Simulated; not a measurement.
# C₂H₇N: geometry at several levels

The task, for C₂H₇N: geometry at several levels.

Program: an electronic-structure code. Level of theory: the levels named in each step. These are calculated values, not measurements.

**The experiment to reproduce.**

NIST CCCBDB Release 22 (SRD 101), experimental dipoles reports, for the gas of C2H7N: dipole moment 1.22 D.

The results are compared with them further down.

**1. The structure to begin with**

Bond lengths: C1–C2 1.523 Å, C2–N3 1.455 Å, C1–H4 1.087 Å, C1–H5 1.086 Å, C1–H6 1.088 Å, C2–H7 1.105 Å, C2–H8 1.094 Å, N3–H9 1.014 Å, N3–H10 1.015 Å. Angles (14 of 15 angles, heavy atoms first): C1–C2–N3 109.8°, C1–C2–H7 109.2°, C1–C2–H8 109.6°, N3–C2–H7 113.1°, N3–C2–H8 107.3°, C2–C1–H4 110.4°, C2–C1–H5 109.8°, C2–C1–H6 110.4°, C2–N3–H9 110.6°, C2–N3–H10 110.0°, H7–C2–H8 107.7°, H4–C1–H5 109.1°, H4–C1–H6 108.7°, H5–C1–H6 108.5°.

Structure file:

```xyz
10

C     1.2067    0.4488    0.0390
C     0.0754   -0.5633   -0.0881
N    -1.2076    0.1173   -0.0029
H     2.1686   -0.0390   -0.0965
H     1.0918    1.2246   -0.7129
H     1.1884    0.9156    1.0219
H     0.2027   -1.3476    0.6794
H     0.1232   -1.0459   -1.0685
H    -1.9703   -0.5441   -0.0991
H    -1.3016    0.5705    0.9005
```

**2. A rough first relaxation, PBE-D4/def2-SVP**

This run stands in another session on the same molecule. It ended at:

```xyz
10

C     1.2128    0.4464    0.0331
C     0.0635   -0.5517   -0.0855
N    -1.2264    0.1318   -0.0077
H     2.1974   -0.0507   -0.0832
H     1.1189    1.2384   -0.7375
H     1.2083    0.9443    1.0271
H     0.2124   -1.3640    0.6757
H     0.1226   -1.0573   -1.0752
H    -1.9932   -0.5463   -0.1020
H    -1.3390    0.5460    0.9281
```

**3. Relaxation, HF/STO-3G**

Contents of input.yaml:

```yaml
crystal:
  periodic: [false, false, false]
  atoms:
    - { symbol: C, position_ang: [1.21277258, 0.44643948, 0.03310668] }
    - { symbol: C, position_ang: [0.06354298, -0.5517375, -0.08554327] }
    - { symbol: "N", position_ang: [-1.22638309, 0.13180072, -0.00765548] }
    - { symbol: H, position_ang: [2.19740062, -0.05067702, -0.08319155] }
    - { symbol: H, position_ang: [1.11894372, 1.23836346, -0.73750066] }
    - { symbol: H, position_ang: [1.20825943, 0.94433184, 1.02705228] }
    - { symbol: H, position_ang: [0.21243682, -1.36398789, 0.67572553] }
    - { symbol: H, position_ang: [0.12262391, -1.05734975, -1.07518876] }
    - { symbol: H, position_ang: [-1.99315781, -0.54628046, -0.10203603] }
    - { symbol: H, position_ang: [-1.33899915, 0.54601711, 0.92809127] }
basis:
  gaussian: { orbitals: STO-3G }
hamiltonian:
  xc: hf
relax:
  f_tol: 0.002
  max_steps: 150
```

On the command line:

```
dft run input.yaml --threads 2 --pin off --max-ram 5120MiB --backend cpu --events-out ev --progress --plain --runs-dir out
```

Output, cut to the lines that bear on the results:

```text
Warning: RAYON_NUM_THREADS=2 ignored (pool sized by the plan → 2); use --threads N
[...]
Functional definition: HF
[...]
329 factors; integrals over basis functions are off by at most 1.4e-5 eV
[...]
mean field -3608.54647798 eV, -132.6116371052 hartree, gradient 4.2e-5 eV, S^2 0.000000; 0 other end points of the search recorded, 0 dependent functions left out
[...]
reference -3608.54647798 eV, -132.6116371052 hartree; 13, 13 occupied and 9, 9 virtual orbitals, 329 factors
relax step   1: F+E_penalty+E_count = -3608.54647798 eV  Δ(F+E_penalty+E_count) = +0.000e0 eV  max|allowed force component| = 2.212e0 eV/Å  Δτ_max = 0.0000 Å  (24 SCF iters, accepted)
[...]
relax step   5: F+E_penalty+E_count = -3608.64250307 eV  Δ(F+E_penalty+E_count) = -4.739e-5 eV  max|allowed force component| = 4.595e-3 eV/Å  Δτ_max = 0.0016 Å  (22 SCF iters, accepted)
[...]
relax step   6: F+E_penalty+E_count = -3608.64250595 eV  Δ(F+E_penalty+E_count) = -2.878e-6 eV  max|allowed force component| = 8.748e-4 eV/Å  Δτ_max = 0.0007 Å  (22 SCF iters, accepted)
329 factors; integrals over basis functions are off by at most 1.5e-5 eV
mean field -3608.64250595 eV, -132.6151660678 hartree, gradient 1.5e-5 eV, S^2 0.000000; 1 other end points of the search recorded, 0 dependent functions left out
[...]
reference -3608.64250595 eV, -132.6151660678 hartree; 13, 13 occupied and 9, 9 virtual orbitals, 329 factors
Total energy: -3608.64250595 eV, -132.6151660678 hartree
Atom 0 at     1.225887     0.456197     0.034504 Å, force    -0.000214     0.000581     0.000553 eV/Å
Atom 1 at     0.069794    -0.553067    -0.101205 Å, force     0.000059    -0.000633     0.000354 eV/Å
Atom 2 at    -1.242631     0.145094    -0.017897 Å, force     0.000464    -0.000264    -0.000875 eV/Å
Atom 3 at     2.181962    -0.048406    -0.068066 Å, force    -0.000410     0.000064     0.000260 eV/Å
Atom 4 at     1.149661     1.219836    -0.732930 Å, force     0.000351    -0.000281     0.000184 eV/Å
Atom 5 at     1.197244     0.941827     1.005671 Å, force    -0.000027     0.000018    -0.000632 eV/Å
Atom 6 at     0.176464    -1.332265     0.661343 Å, force    -0.000035     0.000056    -0.000775 eV/Å
Atom 7 at     0.125795    -1.041720    -1.075102 Å, force    -0.000272     0.000386     0.000144 eV/Å
Atom 8 at    -1.979206    -0.577741    -0.072097 Å, force    -0.000284    -0.000366     0.000429 eV/Å
Atom 9 at    -1.327529     0.527165     0.938639 Å, force     0.000368     0.000439     0.000359 eV/Å
Dipole moment:     0.034917    -0.225325     0.230038 e Å
```

Run time: 9.7 s. Hardware: 2 threads of AMD EPYC (Zen 3), shared host; peak memory 0.095 GiB.

The steps of the relaxation:

| step | energy from step 1 (eV) | largest force component (eV/Å) |
| --- | --- | --- |
| 1 | 0.0000 | 2.2116 |
| 2 | -0.0911 | 0.3625 |
| 3 | -0.0955 | 0.0846 |
| 4 | -0.0960 | 0.0554 |
| 5 | -0.0960 | 0.0046 |
| 6 | -0.0960 | 0.0009 |

Step 1 is the start.

Before: Bond lengths: C1–C2 1.527 Å, C2–N3 1.462 Å, C1–H4 1.109 Å, C1–H5 1.109 Å, C1–H6 1.112 Å, C2–H7 1.123 Å, C2–H8 1.113 Å, N3–H9 1.028 Å, N3–H10 1.030 Å. Angles (14 of 15 angles, heavy atoms first): C1–C2–N3 110.8°, C1–C2–H7 108.7°, C1–C2–H8 109.0°, N3–C2–H7 114.8°, N3–C2–H8 107.9°, C2–C1–H4 111.5°, C2–C1–H5 110.4°, C2–C1–H6 111.1°, C2–N3–H9 110.2°, C2–N3–H10 109.5°, H7–C2–H8 105.5°, H4–C1–H5 108.8°, H4–C1–H6 107.3°, H5–C1–H6 107.5°.

After: Bond lengths: C1–C2 1.541 Å, C2–N3 1.489 Å, C1–H4 1.086 Å, C1–H5 1.085 Å, C1–H6 1.086 Å, C2–H7 1.095 Å, C2–H8 1.091 Å, N3–H9 1.033 Å, N3–H10 1.034 Å. Angles (14 of 15 angles, heavy atoms first): C1–C2–N3 110.4°, C1–C2–H7 109.4°, C1–C2–H8 109.5°, N3–C2–H7 112.4°, N3–C2–H8 107.8°, C2–C1–H4 110.4°, C2–C1–H5 110.2°, C2–C1–H6 110.6°, C2–N3–H9 107.3°, C2–N3–H10 107.3°, H7–C2–H8 107.3°, H4–C1–H5 108.8°, H4–C1–H6 108.4°, H5–C1–H6 108.4°.

**4. Relaxation, HF/6-31G***

input.yaml: that of step 3 with these lines changed.

```diff
@@ -14,3 +14,3 @@
 basis:
-  gaussian: { orbitals: STO-3G }
+  gaussian: { orbitals: "6-31G*" }
 hamiltonian:
```

On the command line:

```
dft run input.yaml --threads 2 --pin off --max-ram 5120MiB --backend cpu --events-out ev --progress --plain --runs-dir out
```

Output:

```text
Warning: RAYON_NUM_THREADS=2 ignored (pool sized by the plan → 2); use --threads N
The last accepted step is kept in <dir> (removed where the run ends without a failure and the disk answers)
Engine: dft, x86_64-unknown-linux-gnu
[... 1 set-up line as earlier in the session ...]
  exchange = exact_x
  correlation = 0
729 factors; integrals over basis functions are off by at most 4.2e-4 eV
mean field evaluation 1: about -3650.9238 eV, gradient 2.9e1 eV
mean field evaluation 2: about -3650.9210 eV, gradient 2.9e1 eV
mean field evaluation 4: about -3652.9453 eV, gradient 2.9e0 eV
mean field evaluation 8: about -3652.9689 eV, gradient 3.7e-2 eV
mean field -3652.96887491 eV, -134.2441300816 hartree, gradient 2.5e-5 eV, S^2 0.000000; 0 other end points of the search recorded, 0 dependent functions left out
the calculation of the forces begins
reference -3652.96887491 eV, -134.2441300816 hartree; 13, 13 occupied and 46, 46 virtual orbitals, 729 factors
relax step   1: F+E_penalty+E_count = -3652.96887491 eV  Δ(F+E_penalty+E_count) = +0.000e0 eV  max|allowed force component| = 1.093e0 eV/Å  Δτ_max = 0.0000 Å  (24 SCF iters, accepted)
these checks for a lower state are left out or cut short: starts, cluster_reference, orbital_swaps, neighbouring_geometries, increment
729 factors; integrals over basis functions are off by at most 3.9e-4 eV
mean field -3653.06034114 eV, -134.2474914035 hartree, gradient 1.6e-5 eV, S^2 0.000000; 0 other end points of the search recorded, 0 dependent functions left out
the calculation of the forces begins
reference -3653.06034114 eV, -134.2474914035 hartree; 13, 13 occupied and 46, 46 virtual orbitals, 729 factors
relax step   2: F+E_penalty+E_count = -3653.06034114 eV  Δ(F+E_penalty+E_count) = -9.147e-2 eV  max|allowed force component| = 3.147e-1 eV/Å  Δτ_max = 0.0273 Å  (22 SCF iters, accepted)
these checks for a lower state are left out or cut short: starts, cluster_reference, orbital_swaps, neighbouring_geometries, increment
729 factors; integrals over basis functions are off by at most 3.8e-4 eV
mean field evaluation 16: about -3653.0671 eV, gradient 9.4e-1 eV
mean field -3653.06648845 eV, -134.2477173130 hartree, gradient 2.6e-5 eV, S^2 0.000000; 0 other end points of the search recorded, 0 dependent functions left out
the calculation of the forces begins
reference -3653.06648845 eV, -134.2477173130 hartree; 13, 13 occupied and 46, 46 virtual orbitals, 729 factors
relax step   3: F+E_penalty+E_count = -3653.06648845 eV  Δ(F+E_penalty+E_count) = -6.147e-3 eV  max|allowed force component| = 3.856e-2 eV/Å  Δτ_max = 0.0116 Å  (22 SCF iters, accepted)
these checks for a lower state are left out or cut short: starts, cluster_reference, orbital_swaps, neighbouring_geometries, increment
729 factors; integrals over basis functions are off by at most 3.8e-4 eV
mean field -3653.06678540 eV, -134.2477282258 hartree, gradient 1.8e-5 eV, S^2 0.000000; 0 other end points of the search recorded, 0 dependent functions left out
the calculation of the forces begins
reference -3653.06678540 eV, -134.2477282258 hartree; 13, 13 occupied and 46, 46 virtual orbitals, 729 factors
relax step   4: F+E_penalty+E_count = -3653.06678540 eV  Δ(F+E_penalty+E_count) = -2.970e-4 eV  max|allowed force component| = 2.578e-2 eV/Å  Δτ_max = 0.0046 Å  (23 SCF iters, accepted)
these checks for a lower state are left out or cut short: starts, cluster_reference, orbital_swaps, neighbouring_geometries, increment
729 factors; integrals over basis functions are off by at most 3.8e-4 eV
mean field -3653.06685943 eV, -134.2477309464 hartree, gradient 1.8e-5 eV, S^2 0.000000; 0 other end points of the search recorded, 0 dependent functions left out
the calculation of the forces begins
reference -3653.06685943 eV, -134.2477309464 hartree; 13, 13 occupied and 46, 46 virtual orbitals, 729 factors
relax step   5: F+E_penalty+E_count = -3653.06685943 eV  Δ(F+E_penalty+E_count) = -7.403e-5 eV  max|allowed force component| = 1.244e-2 eV/Å  Δτ_max = 0.0046 Å  (23 SCF iters, accepted)
these checks for a lower state are left out or cut short: starts, cluster_reference, orbital_swaps, neighbouring_geometries, increment
729 factors; integrals over basis functions are off by at most 3.8e-4 eV
mean field evaluation 32: about -3653.0704 eV, gradient 7.8e-5 eV
mean field -3653.06686928 eV, -134.2477313083 hartree, gradient 1.8e-5 eV, S^2 0.000000; 0 other end points of the search recorded, 0 dependent functions left out
the calculation of the forces begins
reference -3653.06686928 eV, -134.2477313083 hartree; 13, 13 occupied and 46, 46 virtual orbitals, 729 factors
relax step   6: F+E_penalty+E_count = -3653.06686928 eV  Δ(F+E_penalty+E_count) = -9.849e-6 eV  max|allowed force component| = 2.492e-3 eV/Å  Δτ_max = 0.0038 Å  (23 SCF iters, accepted)
these checks for a lower state are left out or cut short: starts, cluster_reference, orbital_swaps, neighbouring_geometries, increment
729 factors; integrals over basis functions are off by at most 3.8e-4 eV
mean field -3653.06687020 eV, -134.2477313421 hartree, gradient 1.3e-5 eV, S^2 0.000000; 0 other end points of the search recorded, 0 dependent functions left out
the calculation of the forces begins
reference -3653.06687020 eV, -134.2477313421 hartree; 13, 13 occupied and 46, 46 virtual orbitals, 729 factors
relax step   7: F+E_penalty+E_count = -3653.06687020 eV  Δ(F+E_penalty+E_count) = -9.212e-7 eV  max|allowed force component| = 1.112e-3 eV/Å  Δτ_max = 0.0010 Å  (16 SCF iters, accepted)
729 factors; integrals over basis functions are off by at most 3.8e-4 eV
mean field -3653.06687020 eV, -134.2477313421 hartree, gradient 1.3e-5 eV, S^2 0.000000; 1 other end points of the search recorded, 0 dependent functions left out
the calculation of the forces begins
reference -3653.06687020 eV, -134.2477313421 hartree; 13, 13 occupied and 46, 46 virtual orbitals, 729 factors
Total energy: -3653.06687020 eV, -134.2477313421 hartree
Atom 0 at     1.210027     0.447925     0.032375 Å, force    -0.000099     0.000157     0.000266 eV/Å
Atom 1 at     0.071245    -0.555930    -0.085659 Å, force    -0.000403    -0.000308     0.000075 eV/Å
Atom 2 at    -1.214194     0.120096     0.014799 Å, force     0.001112     0.000100    -0.000432 eV/Å
Atom 3 at     2.173034    -0.042538    -0.071904 Å, force    -0.000030    -0.000086     0.000000 eV/Å
Atom 4 at     1.121968     1.209976    -0.733547 Å, force    -0.000005    -0.000044    -0.000052 eV/Å
Atom 5 at     1.194011     0.942306     1.000435 Å, force     0.000022     0.000020    -0.000078 eV/Å
Atom 6 at     0.202528    -1.342548     0.660588 Å, force     0.000299     0.000125    -0.000071 eV/Å
Atom 7 at     0.115399    -1.037352    -1.057149 Å, force    -0.000194     0.000153    -0.000027 eV/Å
Atom 8 at    -1.967748    -0.527576    -0.112903 Å, force    -0.000152     0.000168     0.000430 eV/Å
Atom 9 at    -1.328830     0.522561     0.925824 Å, force    -0.000551    -0.000285    -0.000111 eV/Å
Dipole moment:    -0.007984    -0.217964     0.211351 e Å
```

Run time: 21 s. Hardware: 2 threads of AMD EPYC (Zen 3), shared host; peak memory 0.11 GiB.

Relaxation path:

```csv
step,energy from step 1 (eV),largest force component (eV/Å)
1,0.0000,1.0935
2,-0.0915,0.3147
3,-0.0976,0.0386
4,-0.0979,0.0258
5,-0.0980,0.0124
6,-0.0980,0.0025
7,-0.0980,0.0011
```

Step 1 is the start.

Before: Bond lengths: C1–C2 1.527 Å, C2–N3 1.462 Å, C1–H4 1.109 Å, C1–H5 1.109 Å, C1–H6 1.112 Å, C2–H7 1.123 Å, C2–H8 1.113 Å, N3–H9 1.028 Å, N3–H10 1.030 Å. Angles (14 of 15 angles, heavy atoms first): C1–C2–N3 110.8°, C1–C2–H7 108.7°, C1–C2–H8 109.0°, N3–C2–H7 114.8°, N3–C2–H8 107.9°, C2–C1–H4 111.5°, C2–C1–H5 110.4°, C2–C1–H6 111.1°, C2–N3–H9 110.2°, C2–N3–H10 109.5°, H7–C2–H8 105.5°, H4–C1–H5 108.8°, H4–C1–H6 107.3°, H5–C1–H6 107.5°.

After: Bond lengths: C1–C2 1.523 Å, C2–N3 1.456 Å, C1–H4 1.086 Å, C1–H5 1.084 Å, C1–H6 1.087 Å, C2–H7 1.092 Å, C2–H8 1.085 Å, N3–H9 1.002 Å, N3–H10 1.003 Å. Angles (14 of 15 angles, heavy atoms first): C1–C2–N3 110.4°, C1–C2–H7 109.4°, C1–C2–H8 109.4°, N3–C2–H7 113.2°, N3–C2–H8 107.7°, C2–C1–H4 111.0°, C2–C1–H5 110.4°, C2–C1–H6 111.0°, C2–N3–H9 110.8°, C2–N3–H10 110.5°, H7–C2–H8 106.7°, H4–C1–H5 108.8°, H4–C1–H6 107.7°, H5–C1–H6 108.0°.

**5. Relaxation, LDA/def2-SVP**

input.yaml: that of step 4 with these lines changed.

```diff
@@ -14,5 +14,5 @@
 basis:
-  gaussian: { orbitals: "6-31G*" }
+  gaussian: { orbitals: def2-SVP }
 hamiltonian:
-  xc: hf
+  xc: lda
 relax:
```

On the command line:

```
dft run input.yaml --threads 2 --pin off --max-ram 5120MiB --backend cpu --events-out ev --progress --plain --runs-dir out
```

Output:

```text
Warning: RAYON_NUM_THREADS=2 ignored (pool sized by the plan → 2); use --threads N
[... 2 set-up lines as earlier in the session ...]
Functional definition: SPW92
  exchange = slater_x
  correlation = pw_c
894 factors; their error is unknown
mean field evaluation 1: about -3630.4278 eV, gradient 7.0e1 eV
mean field evaluation 2: about -3609.2538 eV, gradient 1.1e2 eV
mean field evaluation 4: about -3641.8608 eV, gradient 7.0e0 eV
mean field evaluation 8: about -3641.9668 eV, gradient 1.3e-1 eV
mean field evaluation 16: about -3641.9210 eV, gradient 1.2e-4 eV
mean field -3641.92098254 eV, -133.8381275256 hartree, gradient 1.4e-5 eV, S^2 0.000000; 0 other end points of the search recorded, 0 dependent functions left out
the calculation of the forces begins
reference -3641.92100986 eV, -133.8381285295 hartree; 13, 13 occupied and 64, 64 virtual orbitals, 894 factors
relax step   1: F+E_penalty+E_count = -3641.92098254 eV  Δ(F+E_penalty+E_count) = +0.000e0 eV  max|allowed force component| = 6.000e-1 eV/Å  Δτ_max = 0.0000 Å  (26 SCF iters, accepted)
these checks for a lower state are left out or cut short: starts, cluster_reference, orbital_swaps, neighbouring_geometries, increment
894 factors; their error is unknown
mean field -3641.93139609 eV, -133.8385102165 hartree, gradient 1.5e-5 eV, S^2 0.000000; 0 other end points of the search recorded, 0 dependent functions left out
the calculation of the forces begins
reference -3641.93142330 eV, -133.8385112164 hartree; 13, 13 occupied and 64, 64 virtual orbitals, 894 factors
relax step   2: F+E_penalty+E_count = -3641.93139609 eV  Δ(F+E_penalty+E_count) = -1.041e-2 eV  max|allowed force component| = 3.334e-1 eV/Å  Δτ_max = 0.0202 Å  (28 SCF iters, accepted)
these checks for a lower state are left out or cut short: starts, cluster_reference, orbital_swaps, neighbouring_geometries, increment
894 factors; their error is unknown
mean field evaluation 32: about -3641.9341 eV, gradient 1.5e-5 eV
mean field -3641.93409692 eV, -133.8386094702 hartree, gradient 1.5e-5 eV, S^2 0.000000; 0 other end points of the search recorded, 0 dependent functions left out
the calculation of the forces begins
reference -3641.93412409 eV, -133.8386104687 hartree; 13, 13 occupied and 64, 64 virtual orbitals, 894 factors
relax step   3: F+E_penalty+E_count = -3641.93409692 eV  Δ(F+E_penalty+E_count) = -2.701e-3 eV  max|allowed force component| = 5.074e-2 eV/Å  Δτ_max = 0.0131 Å  (28 SCF iters, accepted)
these checks for a lower state are left out or cut short: starts, cluster_reference, orbital_swaps, neighbouring_geometries, increment
894 factors; their error is unknown
mean field -3641.93441153 eV, -133.8386210319 hartree, gradient 1.5e-5 eV, S^2 0.000000; 0 other end points of the search recorded, 0 dependent functions left out
the calculation of the forces begins
reference -3641.93443871 eV, -133.8386220307 hartree; 13, 13 occupied and 64, 64 virtual orbitals, 894 factors
relax step   4: F+E_penalty+E_count = -3641.93441153 eV  Δ(F+E_penalty+E_count) = -3.146e-4 eV  max|allowed force component| = 2.932e-2 eV/Å  Δτ_max = 0.0062 Å  (28 SCF iters, accepted)
these checks for a lower state are left out or cut short: starts, cluster_reference, orbital_swaps, neighbouring_geometries, increment
894 factors; their error is unknown
mean field -3641.93450045 eV, -133.8386242997 hartree, gradient 1.5e-5 eV, S^2 0.000000; 0 other end points of the search recorded, 0 dependent functions left out
the calculation of the forces begins
reference -3641.93452764 eV, -133.8386252989 hartree; 13, 13 occupied and 64, 64 virtual orbitals, 894 factors
relax step   5: F+E_penalty+E_count = -3641.93450045 eV  Δ(F+E_penalty+E_count) = -8.892e-5 eV  max|allowed force component| = 6.553e-3 eV/Å  Δτ_max = 0.0064 Å  (28 SCF iters, accepted)
these checks for a lower state are left out or cut short: starts, cluster_reference, orbital_swaps, neighbouring_geometries, increment
894 factors; their error is unknown
mean field -3641.93450302 eV, -133.8386243943 hartree, gradient 1.1e-5 eV, S^2 0.000000; 0 other end points of the search recorded, 0 dependent functions left out
the calculation of the forces begins
reference -3641.93453021 eV, -133.8386253935 hartree; 13, 13 occupied and 64, 64 virtual orbitals, 894 factors
relax step   6: F+E_penalty+E_count = -3641.93450302 eV  Δ(F+E_penalty+E_count) = -2.575e-6 eV  max|allowed force component| = 1.461e-3 eV/Å  Δτ_max = 0.0025 Å  (21 SCF iters, accepted)
894 factors; their error is unknown
mean field evaluation 64: about -3641.9343 eV, gradient 2.9e-1 eV
mean field -3641.93450302 eV, -133.8386243943 hartree, gradient 1.2e-5 eV, S^2 0.000000; 1 other end points of the search recorded, 0 dependent functions left out
the calculation of the forces begins
reference -3641.93453021 eV, -133.8386253935 hartree; 13, 13 occupied and 64, 64 virtual orbitals, 894 factors
Total energy: -3641.93453021 eV, -133.8386253935 hartree
Atom 0 at     1.196527     0.437848     0.034653 Å, force     0.001017    -0.001455     0.000528 eV/Å
Atom 1 at     0.065693    -0.553499    -0.085327 Å, force     0.001461    -0.000471    -0.000707 eV/Å
Atom 2 at    -1.203854     0.122154    -0.002933 Å, force     0.000087    -0.000922    -0.000756 eV/Å
Atom 3 at     2.188665    -0.046827    -0.081979 Å, force    -0.000569     0.000239     0.001174 eV/Å
Atom 4 at     1.090777     1.234163    -0.732611 Å, force    -0.000432    -0.000243    -0.000715 eV/Å
Atom 5 at     1.185257     0.933924     1.031635 Å, force    -0.000240     0.000369    -0.000235 eV/Å
Atom 6 at     0.223103    -1.371719     0.672697 Å, force     0.000210     0.000870    -0.001152 eV/Å
Atom 7 at     0.129343    -1.058344    -1.077851 Å, force    -0.000955     0.000972     0.000565 eV/Å
Atom 8 at    -1.988519    -0.534380    -0.102143 Å, force    -0.000414    -0.000373     0.000057 eV/Å
Atom 9 at    -1.309553     0.573600     0.916719 Å, force    -0.000165     0.001013     0.001239 eV/Å
Dipole moment:    -0.062098    -0.162388     0.192919 e Å
```

It took 22 s on 2 threads of AMD EPYC (Zen 3), shared host; peak memory 0.14 GiB.

Relaxation path:

```csv
step,energy from step 1 (eV),largest force component (eV/Å)
1,0.0000,0.6000
2,-0.0104,0.3334
3,-0.0131,0.0507
4,-0.0134,0.0293
5,-0.0135,0.0066
6,-0.0135,0.0015
```

Step 1 is the start.

Before: Bond lengths: C1–C2 1.527 Å, C2–N3 1.462 Å, C1–H4 1.109 Å, C1–H5 1.109 Å, C1–H6 1.112 Å, C2–H7 1.123 Å, C2–H8 1.113 Å, N3–H9 1.028 Å, N3–H10 1.030 Å. Angles (14 of 15 angles, heavy atoms first): C1–C2–N3 110.8°, C1–C2–H7 108.7°, C1–C2–H8 109.0°, N3–C2–H7 114.8°, N3–C2–H8 107.9°, C2–C1–H4 111.5°, C2–C1–H5 110.4°, C2–C1–H6 111.1°, C2–N3–H9 110.2°, C2–N3–H10 109.5°, H7–C2–H8 105.5°, H4–C1–H5 108.8°, H4–C1–H6 107.3°, H5–C1–H6 107.5°.

After: Bond lengths: C1–C2 1.509 Å, C2–N3 1.441 Å, C1–H4 1.110 Å, C1–H5 1.111 Å, C1–H6 1.114 Å, C2–H7 1.126 Å, C2–H8 1.115 Å, N3–H9 1.028 Å, N3–H10 1.030 Å. Angles (14 of 15 angles, heavy atoms first): C1–C2–N3 110.4°, C1–C2–H7 108.6°, C1–C2–H8 109.0°, N3–C2–H7 115.2°, N3–C2–H8 108.3°, C2–C1–H4 112.0°, C2–C1–H5 110.2°, C2–C1–H6 110.9°, C2–N3–H9 111.6°, C2–N3–H10 110.3°, H7–C2–H8 105.2°, H4–C1–H5 109.0°, H4–C1–H6 107.3°, H5–C1–H6 107.3°.

(Continued in part 2 of 2.)
